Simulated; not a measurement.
# CH₂Al (quartet): PBE, r2SCAN, PBE0, B3LYP over vertical spin and charge gaps and displaced geometries, cc-pVDZ

How well do these functionals follow the top wave-function level for CH₂Al (quartet) over vertical spin and charge gaps and displaced geometries?

The runs use an electronic-structure code, Gaussian basis; cc-pVDZ, all electrons in the functionals.

The runs, in order: PBE, r2SCAN, PBE0, B3LYP, at charge 0, quartet; charge 0, doublet; charge 0, sextet; charge 1, triplet; charge 1, quintet; displaced geometry v1; displaced geometry v2.

30 further runs of the same task are left out: 2 for a known fault of the program, 13 that didn't finish, 15 set aside as unsound or not needed.

## Step 1: The system

The geometry is a PBE0/def2-TZVP stationary point (not a proven minimum).

4 atoms, charge 0, spin multiplicity 4.

Atoms are counted from 1 here; the program's logs count them from 0.

Bond lengths: Al1–C2 1.925 Å, Al1–H3 1.580 Å, Al1–H4 1.580 Å. Angles: C2–Al1–H3 117.7°, C2–Al1–H4 117.7°, H3–Al1–H4 124.6°.

No dispersion term is added. B3LYP takes the VWN-RPA correlation.

The geometry shown and the zero of energy belong to the point charge 0, quartet. The yardstick, UCCSDT(Q), and other wave-function levels (R restricted, U unrestricted, valence and pair active spaces) come from earlier runs.

## Step 2: PBE, charge 0, quartet

in.yaml reads:

```yaml
crystal:
  periodic: [false, false, false]
  atoms:
    - {symbol: Al, position_ang: [0.000000, 0.000000, 0.527635]}
    - {symbol: C, position_ang: [0.000000, 0.000000, -1.397228]}
    - {symbol: H, position_ang: [0.000000, 1.398998, 1.262610]}
    - {symbol: H, position_ang: [0.000000, -1.398998, 1.262610]}
basis:
  gaussian: {orbitals: cc-pVDZ}
magnetization: {spin_polarized: true, initial_magnetization: 3}
hamiltonian: {xc: {name: PBE}}
output: {orbitals: {seedname: orbitals}}
```

Launch:

```
> dft run in.yaml --threads 1 --pin off --events-out ev --progress --plain --max-ram 2393MiB
```

Standard output:

```text
Functional definition: PBE
  name "PBE"
  cite "Perdew, Burke & Ernzerhof, Phys. Rev. Lett. 77, 3865 (1996) doi:10.1103/PhysRevLett.77.3865"
  parent pbe
  parameter kappa = 0.804
  parameter beta = 0.06672455060314922
  exchange = pbe_x(kappa = kappa, mu = beta*pi^2/3)
  correlation = pbe_c(beta = beta)
549 factors; their error is unknown
mean field evaluation 1: about -7653.5588 eV, gradient 1.4e1 eV
mean field evaluation 2: about -7652.3289 eV, gradient 1.9e1 eV
mean field evaluation 4: about -7655.0561 eV, gradient 5.3e-1 eV
mean field evaluation 8: about -7655.0332 eV, gradient 5.5e-2 eV
mean field -7655.03321135 eV, -281.3172817492 hartree, gradient 8.3e-5 eV, S^2 3.751855; 0 other end points of the search recorded, 0 dependent functions left out
reference -7655.03324942 eV, -281.3172831481 hartree; 12, 9 occupied and 30, 33 virtual orbitals, 549 factors
Total energy: -7655.03324942 eV, -281.3172831481 hartree
```

Wall time 2.5 s (1 thread of Intel Xeon at 2.50GHz, shared host).

From the report: ⟨S²⟩ of the determinant 3.752 (pure quartet: 3.75).

## Step 3: PBE, charge 0, doublet

in.yaml, as its differences from that of step 2:

```diff
@@ -9,3 +9,3 @@
   gaussian: {orbitals: cc-pVDZ}
-magnetization: {spin_polarized: true, initial_magnetization: 3}
+magnetization: {spin_polarized: true, initial_magnetization: 1}
 hamiltonian: {xc: {name: PBE}}
```

Launched as before.

Standard output, shortened:

```text
Functional definition: PBE
  name "PBE"
  cite "Perdew, Burke & Ernzerhof, Phys. Rev. Lett. 77, 3865 (1996) doi:10.1103/PhysRevLett.77.3865"
  parent pbe
[...]
549 factors; their error is unknown
[...]
mean field -7654.63850930 eV, -281.3027767164 hartree, gradient 1.0e-5 eV, S^2 1.478203; 21 other end points of the search recorded, 0 dependent functions left out
reference -7654.63854672 eV, -281.3027780915 hartree; 11, 10 occupied and 31, 32 virtual orbitals, 549 factors
Total energy: -7654.63854672 eV, -281.3027780915 hartree
```

Run time: 21 s. Hardware: 1 thread of Intel Xeon at 2.50GHz, shared host.

From the report: ⟨S²⟩ of the determinant 1.478 (pure doublet: 0.75). The determinant is far from a pure spin state, so its energy mixes those of several spin states (harmless only where they are near-degenerate, as at dissociation).

From charge 0, quartet: +9.1 kcal/mol.

## Step 4: PBE, charge 0, sextet

in.yaml, as its differences from that of step 3:

```diff
@@ -9,3 +9,3 @@
   gaussian: {orbitals: cc-pVDZ}
-magnetization: {spin_polarized: true, initial_magnetization: 1}
+magnetization: {spin_polarized: true, initial_magnetization: 5}
 hamiltonian: {xc: {name: PBE}}
```

Launched as before.

Standard output, shortened:

```text
Functional definition: PBE
  name "PBE"
  cite "Perdew, Burke & Ernzerhof, Phys. Rev. Lett. 77, 3865 (1996) doi:10.1103/PhysRevLett.77.3865"
  parent pbe
[...]
549 factors; their error is unknown
[...]
mean field -7649.58508300 eV, -281.1170667253 hartree, gradient 7.1e-5 eV, S^2 8.754934; 5 other end points of the search recorded, 0 dependent functions left out
reference -7649.58512796 eV, -281.1170683774 hartree; 13, 8 occupied and 29, 34 virtual orbitals, 549 factors
Total energy: -7649.58512796 eV, -281.1170683774 hartree
```

Wall time 9 s (1 thread of Intel Xeon at 2.50GHz, shared host).

From the report: ⟨S²⟩ of the determinant 8.755 (pure sextet: 8.75).

From charge 0, quartet: +125.6 kcal/mol.

## Step 5: PBE, charge 1, triplet

in.yaml, as its differences from that of step 4:

```diff
@@ -9,3 +9,4 @@
   gaussian: {orbitals: cc-pVDZ}
-magnetization: {spin_polarized: true, initial_magnetization: 5}
+total_charge: 1
+magnetization: {spin_polarized: true, initial_magnetization: 2}
 hamiltonian: {xc: {name: PBE}}
```

The command is unchanged.

Standard output, shortened:

```text
Functional definition: PBE
  name "PBE"
  cite "Perdew, Burke & Ernzerhof, Phys. Rev. Lett. 77, 3865 (1996) doi:10.1103/PhysRevLett.77.3865"
  parent pbe
[...]
549 factors; their error is unknown
[...]
mean field -7645.62840400 eV, -280.9716614540 hartree, gradient 3.0e-5 eV, S^2 2.116866; 7 other end points of the search recorded, 0 dependent functions left out
reference -7645.62844239 eV, -280.9716628647 hartree; 11, 9 occupied and 31, 33 virtual orbitals, 549 factors
Total energy: -7645.62844239 eV, -280.9716628647 hartree
```

It took 11 s on 1 thread of Intel Xeon at 2.50GHz, shared host.

From the report: ⟨S²⟩ of the determinant 2.117 (pure triplet: 2.00).

From charge 0, quartet: +216.9 kcal/mol.

## Step 6: PBE, charge 1, quintet

in.yaml, as its differences from that of step 5:

```diff
@@ -10,3 +10,3 @@
 total_charge: 1
-magnetization: {spin_polarized: true, initial_magnetization: 2}
+magnetization: {spin_polarized: true, initial_magnetization: 4}
 hamiltonian: {xc: {name: PBE}}
```

The command is unchanged.

Standard output, shortened:

```text
Functional definition: PBE
  name "PBE"
  cite "Perdew, Burke & Ernzerhof, Phys. Rev. Lett. 77, 3865 (1996) doi:10.1103/PhysRevLett.77.3865"
  parent pbe
[...]
549 factors; their error is unknown
[...]
mean field -7643.89009201 eV, -280.9077796665 hartree, gradient 4.3e-6 eV, S^2 6.010290; 2 other end points of the search recorded, 0 dependent functions left out
reference -7643.89013300 eV, -280.9077811728 hartree; 12, 8 occupied and 30, 34 virtual orbitals, 549 factors
Total energy: -7643.89013300 eV, -280.9077811728 hartree
```

It took 6.5 s on 1 thread of Intel Xeon at 2.50GHz, shared host.

From the report: ⟨S²⟩ of the determinant 6.010 (pure quintet: 6.00).

From charge 0, quartet: +257.0 kcal/mol.

## Step 7: PBE, displaced geometry v1

in.yaml reads:

```yaml
crystal:
  periodic: [false, false, false]
  atoms:
    - {symbol: Al, position_ang: [0.000453, 0.004150, 0.532812]}
    - {symbol: C, position_ang: [-0.000380, -0.011993, -1.403204]}
    - {symbol: H, position_ang: [0.047584, 1.446315, 1.214021]}
    - {symbol: H, position_ang: [-0.055193, -1.414495, 1.243823]}
basis:
  gaussian: {orbitals: cc-pVDZ}
magnetization: {spin_polarized: true, initial_magnetization: 3}
hamiltonian: {xc: {name: PBE}}
output: {orbitals: {seedname: orbitals}}
```

The command is unchanged.

Standard output, shortened:

```text
Functional definition: PBE
  name "PBE"
  cite "Perdew, Burke & Ernzerhof, Phys. Rev. Lett. 77, 3865 (1996) doi:10.1103/PhysRevLett.77.3865"
  parent pbe
[...]
549 factors; their error is unknown
[...]
mean field -7655.04035699 eV, -281.3175443466 hartree, gradient 4.6e-5 eV, S^2 3.751849; 0 other end points of the search recorded, 0 dependent functions left out
reference -7655.04039492 eV, -281.3175457405 hartree; 12, 9 occupied and 30, 33 virtual orbitals, 549 factors
Total energy: -7655.04039492 eV, -281.3175457405 hartree
```

Run time: 3.8 s. Hardware: 1 thread of Intel Xeon at 2.50GHz, shared host.

From the report: ⟨S²⟩ of the determinant 3.752 (pure quartet: 3.75).

From charge 0, quartet: -0.2 kcal/mol.

## Step 8: PBE, displaced geometry v2

in.yaml reads:

```yaml
crystal:
  periodic: [false, false, false]
  atoms:
    - {symbol: Al, position_ang: [0.050585, 0.000088, 0.523624]}
    - {symbol: C, position_ang: [-0.114289, 0.008462, -1.389645]}
    - {symbol: H, position_ang: [-0.037669, 1.375036, 1.262013]}
    - {symbol: H, position_ang: [0.045440, -1.478229, 1.280226]}
basis:
  gaussian: {orbitals: cc-pVDZ}
magnetization: {spin_polarized: true, initial_magnetization: 3}
hamiltonian: {xc: {name: PBE}}
output: {orbitals: {seedname: orbitals}}
```

Launched as before.

Standard output, shortened:

```text
Functional definition: PBE
  name "PBE"
  cite "Perdew, Burke & Ernzerhof, Phys. Rev. Lett. 77, 3865 (1996) doi:10.1103/PhysRevLett.77.3865"
  parent pbe
[...]
549 factors; their error is unknown
[...]
mean field -7654.99708243 eV, -281.3159540361 hartree, gradient 1.2e-5 eV, S^2 3.751891; 0 other end points of the search recorded, 0 dependent functions left out
reference -7654.99712037 eV, -281.3159554301 hartree; 12, 9 occupied and 30, 33 virtual orbitals, 549 factors
Total energy: -7654.99712037 eV, -281.3159554301 hartree
```

Wall time 2.8 s (1 thread of Intel Xeon at 2.50GHz, shared host).

From the report: ⟨S²⟩ of the determinant 3.752 (pure quartet: 3.75).

From charge 0, quartet: +0.8 kcal/mol.

## Step 9: r2SCAN, charge 0, quartet

in.yaml reads:

```yaml
crystal:
  periodic: [false, false, false]
  atoms:
    - {symbol: Al, position_ang: [0.000000, 0.000000, 0.527635]}
    - {symbol: C, position_ang: [0.000000, 0.000000, -1.397228]}
    - {symbol: H, position_ang: [0.000000, 1.398998, 1.262610]}
    - {symbol: H, position_ang: [0.000000, -1.398998, 1.262610]}
basis:
  gaussian: {orbitals: cc-pVDZ}
magnetization: {spin_polarized: true, initial_magnetization: 3}
hamiltonian: {xc: {name: r2SCAN}}
output: {forces: true}
```

Launched as before.

Standard output:

```text
Functional definition: r2SCAN
  name "r2SCAN"
  cite "Furness, Kaplan, Ning, Perdew & Sun, J. Phys. Chem. Lett. 11, 8208 (2020) doi:10.1021/acs.jpclett.0c02405"
  cite "Furness, Kaplan, Ning, Perdew & Sun, J. Phys. Chem. Lett. 11, 9248 (2020) doi:10.1021/acs.jpclett.0c03077"
  parent r2scan
  parameter k0 = 0.174
  parameter k1 = 0.065
  parameter a1 = 4.9479
  exchange = r2scan_x(k0 = k0, k1 = k1, a1 = a1)
  correlation = r2scan_c
549 factors; their error is unknown
mean field evaluation 1: about -7658.2762 eV, gradient 1.2e1 eV
mean field evaluation 2: about -7658.2282 eV, gradient 1.2e1 eV
mean field evaluation 4: about -7659.2943 eV, gradient 4.4e-1 eV
mean field evaluation 8: about -7659.2750 eV, gradient 3.7e-2 eV
mean field evaluation 16: about -7659.2750 eV, gradient 1.8e-5 eV
mean field -7659.27500995 eV, -281.4731649724 hartree, gradient 1.8e-5 eV, S^2 3.753628; 0 other end points of the search recorded, 0 dependent functions left out
the calculation of the forces begins
reference -7659.27502385 eV, -281.4731654835 hartree; 12, 9 occupied and 30, 33 virtual orbitals, 549 factors
Total energy: -7659.27502385 eV, -281.4731654835 hartree
Atom 0 at     0.000000     0.000000     0.527635 Å, force    -0.000000     0.000000     0.198127 eV/Å
Atom 1 at     0.000000     0.000000    -1.397228 Å, force     0.000000     0.000000    -0.302273 eV/Å
Atom 2 at     0.000000     1.398998     1.262610 Å, force     0.000000     0.100197     0.052073 eV/Å
Atom 3 at     0.000000    -1.398998     1.262610 Å, force     0.000000    -0.100197     0.052073 eV/Å
Dipole moment:    -0.000000    -0.000000     0.149025 e Å
```

Run time: 5.5 s. Hardware: 1 thread of Intel Xeon at 2.50GHz, shared host.

From the report: ⟨S²⟩ of the determinant 3.754 (pure quartet: 3.75).

## Step 10: r2SCAN, charge 0, doublet

in.yaml, as its differences from that of step 9:

```diff
@@ -9,4 +9,3 @@
   gaussian: {orbitals: cc-pVDZ}
-magnetization: {spin_polarized: true, initial_magnetization: 3}
+magnetization: {spin_polarized: true, initial_magnetization: 1}
 hamiltonian: {xc: {name: r2SCAN}}
-output: {forces: true}
```

Launched as before.

Standard output, shortened:

```text
Functional definition: r2SCAN
  name "r2SCAN"
  cite "Furness, Kaplan, Ning, Perdew & Sun, J. Phys. Chem. Lett. 11, 8208 (2020) doi:10.1021/acs.jpclett.0c02405"
  cite "Furness, Kaplan, Ning, Perdew & Sun, J. Phys. Chem. Lett. 11, 9248 (2020) doi:10.1021/acs.jpclett.0c03077"
  parent r2scan
[...]
549 factors; their error is unknown
[...]
mean field -7658.74216842 eV, -281.4535834077 hartree, gradient 5.9e-6 eV, S^2 1.562943; 10 other end points of the search recorded, 0 dependent functions left out
reference -7658.74218226 eV, -281.4535839161 hartree; 11, 10 occupied and 31, 32 virtual orbitals, 549 factors
Total energy: -7658.74218226 eV, -281.4535839161 hartree
```

Wall time 53 s (1 thread of Intel Xeon at 2.50GHz, shared host).

From the report: ⟨S²⟩ of the determinant 1.563 (pure doublet: 0.75). The determinant is far from a pure spin state, so its energy mixes those of several spin states (harmless only where they are near-degenerate, as at dissociation).

From charge 0, quartet: +12.3 kcal/mol.

## Step 11: r2SCAN, charge 0, sextet

in.yaml, as its differences from that of step 10:

```diff
@@ -9,3 +9,4 @@
   gaussian: {orbitals: cc-pVDZ}
-magnetization: {spin_polarized: true, initial_magnetization: 1}
+magnetization: {spin_polarized: true, initial_magnetization: 5}
 hamiltonian: {xc: {name: r2SCAN}}
+output: {forces: true}
```

The command is unchanged.

Standard output:

```text
Functional definition: r2SCAN
  name "r2SCAN"
  cite "Furness, Kaplan, Ning, Perdew & Sun, J. Phys. Chem. Lett. 11, 8208 (2020) doi:10.1021/acs.jpclett.0c02405"
  cite "Furness, Kaplan, Ning, Perdew & Sun, J. Phys. Chem. Lett. 11, 9248 (2020) doi:10.1021/acs.jpclett.0c03077"
  parent r2scan
  parameter k0 = 0.174
  parameter k1 = 0.065
  parameter a1 = 4.9479
  exchange = r2scan_x(k0 = k0, k1 = k1, a1 = a1)
  correlation = r2scan_c
549 factors; their error is unknown
mean field evaluation 1: about -7652.5345 eV, gradient 1.3e1 eV
mean field evaluation 2: about -7644.4135 eV, gradient 2.8e1 eV
mean field evaluation 4: about -7653.7888 eV, gradient 1.0e0 eV
mean field evaluation 8: about -7653.8044 eV, gradient 2.5e-2 eV
mean field evaluation 16: about -7653.7807 eV, gradient 2.5e-5 eV
mean field evaluation 32: about -7653.7475 eV, gradient 1.1e0 eV
mean field -7653.78069597 eV, -281.2712526580 hartree, gradient 2.3e-5 eV, S^2 8.762420; 3 other end points of the search recorded, 0 dependent functions left out
the calculation of the forces begins
reference -7653.78071174 eV, -281.2712532374 hartree; 13, 8 occupied and 29, 34 virtual orbitals, 549 factors
Total energy: -7653.78071174 eV, -281.2712532374 hartree
Atom 0 at     0.000000     0.000000     0.527635 Å, force    -0.000000     0.000000    -1.218137 eV/Å
Atom 1 at     0.000000     0.000000    -1.397228 Å, force     0.000000     0.000000    -1.228795 eV/Å
Atom 2 at     0.000000     1.398998     1.262610 Å, force     0.000000     0.786559     1.223466 eV/Å
Atom 3 at     0.000000    -1.398998     1.262610 Å, force     0.000000    -0.786559     1.223466 eV/Å
Dipole moment:     0.000000     0.000000     0.402442 e Å
```

Wall time 11 s (1 thread of Intel Xeon at 2.50GHz, shared host).

From the report: ⟨S²⟩ of the determinant 8.762 (pure sextet: 8.75).

From charge 0, quartet: +126.7 kcal/mol.

## Step 12: r2SCAN, charge 1, triplet

in.yaml, as its differences from that of step 11:

```diff
@@ -9,4 +9,4 @@
   gaussian: {orbitals: cc-pVDZ}
-magnetization: {spin_polarized: true, initial_magnetization: 5}
+total_charge: 1
+magnetization: {spin_polarized: true, initial_magnetization: 2}
 hamiltonian: {xc: {name: r2SCAN}}
-output: {forces: true}
```

The command is unchanged.

Standard output, shortened:

```text
Functional definition: r2SCAN
  name "r2SCAN"
  cite "Furness, Kaplan, Ning, Perdew & Sun, J. Phys. Chem. Lett. 11, 8208 (2020) doi:10.1021/acs.jpclett.0c02405"
  cite "Furness, Kaplan, Ning, Perdew & Sun, J. Phys. Chem. Lett. 11, 9248 (2020) doi:10.1021/acs.jpclett.0c03077"
  parent r2scan
[...]
549 factors; their error is unknown
[...]
mean field -7649.62492839 eV, -281.1185310165 hartree, gradient 8.9e-6 eV, S^2 2.144987; 6 other end points of the search recorded, 0 dependent functions left out
reference -7649.62494163 eV, -281.1185315027 hartree; 11, 9 occupied and 31, 33 virtual orbitals, 549 factors
Total energy: -7649.62494163 eV, -281.1185315027 hartree
```

Wall time 14 s (1 thread of Intel Xeon at 2.50GHz, shared host).

From the report: ⟨S²⟩ of the determinant 2.145 (pure triplet: 2.00).

From charge 0, quartet: +222.5 kcal/mol.

## Step 13: r2SCAN, charge 1, quintet

in.yaml, as its differences from that of step 12:

```diff
@@ -10,3 +10,3 @@
 total_charge: 1
-magnetization: {spin_polarized: true, initial_magnetization: 2}
+magnetization: {spin_polarized: true, initial_magnetization: 4}
 hamiltonian: {xc: {name: r2SCAN}}
```

The command is unchanged.

Standard output, shortened:

```text
Functional definition: r2SCAN
  name "r2SCAN"
  cite "Furness, Kaplan, Ning, Perdew & Sun, J. Phys. Chem. Lett. 11, 8208 (2020) doi:10.1021/acs.jpclett.0c02405"
  cite "Furness, Kaplan, Ning, Perdew & Sun, J. Phys. Chem. Lett. 11, 9248 (2020) doi:10.1021/acs.jpclett.0c03077"
  parent r2scan
[...]
549 factors; their error is unknown
[...]
mean field -7648.06106767 eV, -281.0610601947 hartree, gradient 4.6e-5 eV, S^2 6.024609; 3 other end points of the search recorded, 0 dependent functions left out
reference -7648.06108191 eV, -281.0610607182 hartree; 12, 8 occupied and 30, 34 virtual orbitals, 549 factors
Total energy: -7648.06108191 eV, -281.0610607182 hartree
```

It took 11 s on 1 thread of Intel Xeon at 2.50GHz, shared host.

From the report: ⟨S²⟩ of the determinant 6.025 (pure quintet: 6.00).

From charge 0, quartet: +258.6 kcal/mol.

## Step 14: r2SCAN, displaced geometry v1

in.yaml reads:

```yaml
crystal:
  periodic: [false, false, false]
  atoms:
    - {symbol: Al, position_ang: [0.000453, 0.004150, 0.532812]}
    - {symbol: C, position_ang: [-0.000380, -0.011993, -1.403204]}
    - {symbol: H, position_ang: [0.047584, 1.446315, 1.214021]}
    - {symbol: H, position_ang: [-0.055193, -1.414495, 1.243823]}
basis:
  gaussian: {orbitals: cc-pVDZ}
magnetization: {spin_polarized: true, initial_magnetization: 3}
hamiltonian: {xc: {name: r2SCAN}}
```

Same command.

Standard output, shortened:

```text
Functional definition: r2SCAN
  name "r2SCAN"
  cite "Furness, Kaplan, Ning, Perdew & Sun, J. Phys. Chem. Lett. 11, 8208 (2020) doi:10.1021/acs.jpclett.0c02405"
  cite "Furness, Kaplan, Ning, Perdew & Sun, J. Phys. Chem. Lett. 11, 9248 (2020) doi:10.1021/acs.jpclett.0c03077"
  parent r2scan
[...]
549 factors; their error is unknown
[...]
mean field -7659.27327863 eV, -281.4731013479 hartree, gradient 4.0e-5 eV, S^2 3.753611; 0 other end points of the search recorded, 0 dependent functions left out
reference -7659.27329253 eV, -281.4731018584 hartree; 12, 9 occupied and 30, 33 virtual orbitals, 549 factors
Total energy: -7659.27329253 eV, -281.4731018584 hartree
```

It took 6.5 s on 1 thread of Intel Xeon at 2.50GHz, shared host.

From the report: ⟨S²⟩ of the determinant 3.754 (pure quartet: 3.75).

From charge 0, quartet: 0.0 kcal/mol.

## Step 15: r2SCAN, displaced geometry v2

in.yaml reads:

```yaml
crystal:
  periodic: [false, false, false]
  atoms:
    - {symbol: Al, position_ang: [0.050585, 0.000088, 0.523624]}
    - {symbol: C, position_ang: [-0.114289, 0.008462, -1.389645]}
    - {symbol: H, position_ang: [-0.037669, 1.375036, 1.262013]}
    - {symbol: H, position_ang: [0.045440, -1.478229, 1.280226]}
basis:
  gaussian: {orbitals: cc-pVDZ}
magnetization: {spin_polarized: true, initial_magnetization: 3}
hamiltonian: {xc: {name: r2SCAN}}
output: {forces: true}
```

Same command.

Standard output:

```text
Functional definition: r2SCAN
  name "r2SCAN"
  cite "Furness, Kaplan, Ning, Perdew & Sun, J. Phys. Chem. Lett. 11, 8208 (2020) doi:10.1021/acs.jpclett.0c02405"
  cite "Furness, Kaplan, Ning, Perdew & Sun, J. Phys. Chem. Lett. 11, 9248 (2020) doi:10.1021/acs.jpclett.0c03077"
  parent r2scan
  parameter k0 = 0.174
  parameter k1 = 0.065
  parameter a1 = 4.9479
  exchange = r2scan_x(k0 = k0, k1 = k1, a1 = a1)
  correlation = r2scan_c
549 factors; their error is unknown
mean field evaluation 1: about -7658.1999 eV, gradient 1.2e1 eV
mean field evaluation 2: about -7658.0609 eV, gradient 1.2e1 eV
mean field evaluation 4: about -7659.2461 eV, gradient 4.7e-1 eV
mean field evaluation 8: about -7659.2267 eV, gradient 4.8e-2 eV
mean field -7659.22674569 eV, -281.4713912936 hartree, gradient 8.9e-5 eV, S^2 3.753712; 0 other end points of the search recorded, 0 dependent functions left out
the calculation of the forces begins
reference -7659.22675954 eV, -281.4713918028 hartree; 12, 9 occupied and 30, 33 virtual orbitals, 549 factors
Total energy: -7659.22675954 eV, -281.4713918028 hartree
Atom 0 at     0.050585     0.000088     0.523624 Å, force    -0.271493    -1.017606     0.551180 eV/Å
Atom 1 at    -0.114289     0.008462    -1.389645 Å, force     0.058762    -0.003967    -0.366892 eV/Å
Atom 2 at    -0.037669     1.375036     1.262013 Å, force     0.099751     0.298087     0.177243 eV/Å
Atom 3 at     0.045440    -1.478229     1.280226 Å, force     0.112980     0.723486    -0.361530 eV/Å
Dipole moment:     0.072473     0.031638     0.135524 e Å
```

Run time: 5.5 s. Hardware: 1 thread of Intel Xeon at 2.50GHz, shared host.

From the report: ⟨S²⟩ of the determinant 3.754 (pure quartet: 3.75).

From charge 0, quartet: +1.1 kcal/mol.

(Part 1 of 3 ends here.)
